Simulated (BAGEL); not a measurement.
**C4H6 (1-methylcyclopropene) at B3LYP/def2-SVP (density fitting with cc-pvqz-jkfit)**

Aim: the energy change on altering one bond length of C4H6 (1-methylcyclopropene) at B3LYP/def2-SVP (density fitting with cc-pvqz-jkfit), from 2 runs. 

The calculation is run with BAGEL 1.2.2.

2 further runs of the same task are left out: 2 set aside as unsound or not needed. Runs told in other sessions of the task aren't counted.

**What was measured.**

From NIST CCCBDB, for the gas: dipole moment 0.84 D.

The results are compared with them further down.

**1. The system as given**

The species is C4H6 (10 atoms), meant as a singlet with charge 0. SMILES: `CC1=CC1`. The coordinates come from a PBE0-D4/def2-TZVP relaxation.

Bond lengths: C1–C2 1.466 Å, C2–C3 1.289 Å, C2–C4 1.499 Å, C3–C4 1.499 Å, C1–H5 1.091 Å, C1–H6 1.094 Å, C1–H7 1.094 Å, C3–H8 1.077 Å, C4–H9 1.092 Å, C4–H10 1.092 Å. Some angles: C1–C2–C3 152.0°, C1–C2–C4 143.5°, C3–C2–C4 64.5°, C2–C3–C4 64.5°, C2–C4–C3 50.9°, C2–C1–H5 111.7°, C2–C1–H6 110.4°, C2–C1–H7 110.4°, C2–C3–H8 150.2°, C4–C3–H8 145.2°.

**2. A single-point energy at B3LYP/def2-SVP (density fitting with cc-pvqz-jkfit)**

The input, calc.json:

```json
{ "bagel" : [

{
  "title" : "molecule",
  "basis" : "svp",
  "df_basis" : "cc-pvqz-jkfit",
  "angstrom" : true,
  "geometry" : [
    { "atom" : "C", "xyz" : [   -1.052000,    0.764450,   -0.696000 ] },
    { "atom" : "C", "xyz" : [   -0.077490,   -0.131870,   -0.065620 ] },
    { "atom" : "C", "xyz" : [    0.394240,   -1.304990,    0.184780 ] },
    { "atom" : "C", "xyz" : [    1.141980,   -0.163730,    0.805090 ] },
    { "atom" : "H", "xyz" : [   -1.795560,    0.210480,   -1.271520 ] },
    { "atom" : "H", "xyz" : [   -1.567100,    1.360960,    0.062940 ] },
    { "atom" : "H", "xyz" : [   -0.545630,    1.469970,   -1.361510 ] },
    { "atom" : "H", "xyz" : [    0.347530,   -2.374650,    0.071740 ] },
    { "atom" : "H", "xyz" : [    1.046760,    0.029530,    1.875710 ] },
    { "atom" : "H", "xyz" : [    2.107280,    0.139860,    0.394370 ] }
  ]
},
{ "title" : "ks", "xc_func" : "b3lyp" },
{ "title" : "print", "file" : "orbitals.molden", "orbitals" : true }

]}
```

On the command line:

```
$ BAGEL_NUM_THREADS=1 BAGEL calc.json > calc.out
```

The log of the run:

```text
* using 1 threads per process

  ===============================================================
  ===============================================================

  *** Geometry ***

  { "atom" : "C", "xyz" : [     -1.987992,      1.444601,     -1.315249 ] },
  { "atom" : "C", "xyz" : [     -0.146435,     -0.249198,     -0.124004 ] },
  { "atom" : "C", "xyz" : [      0.745006,     -2.466074,      0.349184 ] },
  { "atom" : "C", "xyz" : [      2.158029,     -0.309405,      1.521400 ] },
  { "atom" : "H", "xyz" : [     -3.393117,      0.397750,     -2.402825 ] },
  { "atom" : "H", "xyz" : [     -2.961390,      2.571842,      0.118939 ] },
  { "atom" : "H", "xyz" : [     -1.031091,      2.777841,     -2.572881 ] },
  { "atom" : "H", "xyz" : [      0.656737,     -4.487438,      0.135569 ] },
  { "atom" : "H", "xyz" : [      1.978090,      0.055804,      3.544578 ] },
  { "atom" : "H", "xyz" : [      3.982182,      0.264297,      0.745251 ] },

  Number of auxiliary basis functions:      730

  Since a DF basis is specified, we compute 2- and 3-index integrals:
    o Being stored without compression. Storage requirement is 0.043 GB

  Number of basis functions:       86
  Number of electrons      :       30

    * METHOD: MOLECULE                             0.58

  *** Kohn-Sham DFT ***

    * Removing 18585 points whose weight is below 1.00e-10
    * Grid points: 130475

  === Nuclear Repulsion ===
   108.7347704918

       - DIIS with orbital gradients will be used.

  === KS iteration (b3lyp / svp) ===
      0       -120.20431953          0.15375205           0.40
      1        -97.79265858          0.15760070           0.39
      2       -117.25548161          0.16233339           0.40
      3       -144.95640498          0.07685085           0.40
      4       -150.53435083          0.09201086           0.39
      5       -155.36130566          0.03223879           0.39
      6       -154.74033488          0.04692290           0.41
      7       -155.06512582          0.03977103           0.41
      8       -155.66906785          0.01842450           0.41
      9       -155.75244478          0.01350614           0.41
     10       -155.81849718          0.00574741           0.41
     11       -155.83284781          0.00074250           0.40
     12       -155.83306910          0.00012893           0.40
     13       -155.83307583          0.00003500           0.41
     14       -155.83307633          0.00000794           0.40
     15       -155.83307635          0.00000327           0.42
     16       -155.83307636          0.00000101           0.40
     17       -155.83307636          0.00000062           0.40
     18       -155.83307636          0.00000005           0.44
     19       -155.83307636          0.00000002           0.42
     20       -155.83307636          0.00000001           0.39
    * SCF iteration converged.

    * Permanent dipole moment:
           (    0.295067,    -0.085066,     0.204595) a.u.

    * METHOD: KS                                   9.27

    * METHOD: PRINT                                0.02

  ===============================================================
```

It took 10 s on 1 thread of Arm Neoverse V1, shared host; peak memory 0.51 GiB.

**3. The distorted shape at the same level**

The input, job.json:

```json
{ "bagel" : [

{
  "title" : "molecule",
  "basis" : "svp",
  "df_basis" : "cc-pvqz-jkfit",
  "angstrom" : true,
  "geometry" : [
    { "atom" : "C", "xyz" : [      -1.341574,       0.673378,      -0.572791 ] },
    { "atom" : "C", "xyz" : [      -0.367064,      -0.222942,       0.057589 ] },
    { "atom" : "C", "xyz" : [       0.104666,      -1.396062,       0.307989 ] },
    { "atom" : "C", "xyz" : [       0.852406,      -0.254802,       0.928299 ] },
    { "atom" : "H", "xyz" : [      -2.085134,       0.119408,      -1.148311 ] },
    { "atom" : "H", "xyz" : [      -1.856674,       1.269888,       0.186149 ] },
    { "atom" : "H", "xyz" : [      -0.835204,       1.378898,      -1.238301 ] },
    { "atom" : "H", "xyz" : [       0.057956,      -2.465722,       0.194949 ] },
    { "atom" : "H", "xyz" : [       0.757186,      -0.061542,       1.998919 ] },
    { "atom" : "H", "xyz" : [       2.107280,       0.139860,       0.394370 ] }
  ]
},

{ "title" : "ks", "xc_func" : "b3lyp" },

{ "title" : "print", "file" : "orbitals.molden", "orbitals" : true }

]}
```

On the command line:

```
$ BAGEL_NUM_THREADS=1 BAGEL job.json > job.out
```

The log of the run:

```text
* using 1 threads per process

  ===============================================================
  ===============================================================

  *** Geometry ***

  { "atom" : "C", "xyz" : [     -2.535207,      1.272500,     -1.082418 ] },
  { "atom" : "C", "xyz" : [     -0.693650,     -0.421299,      0.108827 ] },
  { "atom" : "C", "xyz" : [      0.197790,     -2.638175,      0.582015 ] },
  { "atom" : "C", "xyz" : [      1.610814,     -0.481506,      1.754231 ] },
  { "atom" : "H", "xyz" : [     -3.940332,      0.225648,     -2.169993 ] },
  { "atom" : "H", "xyz" : [     -3.508605,      2.399741,      0.351771 ] },
  { "atom" : "H", "xyz" : [     -1.578307,      2.605740,     -2.340050 ] },
  { "atom" : "H", "xyz" : [      0.109521,     -4.659539,      0.368400 ] },
  { "atom" : "H", "xyz" : [      1.430874,     -0.116298,      3.777409 ] },
  { "atom" : "H", "xyz" : [      3.982182,      0.264297,      0.745251 ] },

  Number of auxiliary basis functions:      730

  Since a DF basis is specified, we compute 2- and 3-index integrals:
    o Being stored without compression. Storage requirement is 0.043 GB

  Number of basis functions:       86
  Number of electrons      :       30

    * METHOD: MOLECULE                             0.60

  *** Kohn-Sham DFT ***

    * Removing 18180 points whose weight is below 1.00e-10
    * Grid points: 130880

  === Nuclear Repulsion ===
   107.6290966813

       - DIIS with orbital gradients will be used.

  === KS iteration (b3lyp / svp) ===
      0       -120.08023879          0.15254742           0.40
      1       -107.16021589          0.14780999           0.41
      2       -117.32373435          0.15923004           0.41
      3       -145.61967806          0.07919089           0.42
      4       -151.35777794          0.08089006           0.41
      5       -155.59252370          0.02130965           0.41
      6       -155.47931947          0.02554106           0.42
      7       -155.68014346          0.01594594           0.42
      8       -155.76778769          0.00766237           0.42
      9       -155.79332390          0.00417554           0.42
     10       -155.79986528          0.00122317           0.42
     11       -155.80049579          0.00028457           0.42
     12       -155.80053267          0.00004129           0.42
     13       -155.80053327          0.00001871           0.41
     14       -155.80053338          0.00001094           0.42
     15       -155.80053343          0.00000259           0.41
     16       -155.80053343          0.00000056           0.41
     17       -155.80053343          0.00000059           0.41
     18       -155.80053343          0.00000017           0.42
     19       -155.80053343          0.00000003           0.43
     20       -155.80053343          0.00000002           0.42
     21       -155.80053343          0.00000001           0.42
    * SCF iteration converged.

    * Permanent dipole moment:
           (    0.520030,    -0.012572,     0.182871) a.u.

    * METHOD: KS                                   9.95

    * METHOD: PRINT                                0.02

  ===============================================================
```

Wall time 11 s (1 thread of Arm Neoverse V1, shared host); peak memory 0.52 GiB.

**4. Results**

At B3LYP/def2-SVP (density fitting with cc-pvqz-jkfit):

| quantity | value |
| --- | --- |
| first shape: total energy | -155.83308 Eh |
| first shape: dipole moment | 0.94 D |
| first shape: HOMO energy | -6.55 eV |
| first shape: LUMO energy | 0.52 eV |
| first shape: HOMO–LUMO gap | 7.08 eV |
| distorted shape: total energy | -155.80053 Eh |
| distorted shape: dipole moment | 1.40 D |
| distorted shape: HOMO energy | -6.51 eV |
| distorted shape: LUMO energy | 0.38 eV |
| distorted shape: HOMO–LUMO gap | 6.89 eV |
| energy change with the C4–H10 bond stretched from 1.092 to 1.420 Å | 0.886 eV |

In words: With the C4–H10 bond stretched from 1.092 to 1.420 Å the energy rises by 0.89 eV (20.4 kcal/mol). The first shape isn't relaxed at this level, so the change isn't measured from a minimum. Experiment gives 0.84 D for the dipole moment (NIST CCCBDB), so the computed value is 0.10 D (12 %) too high.
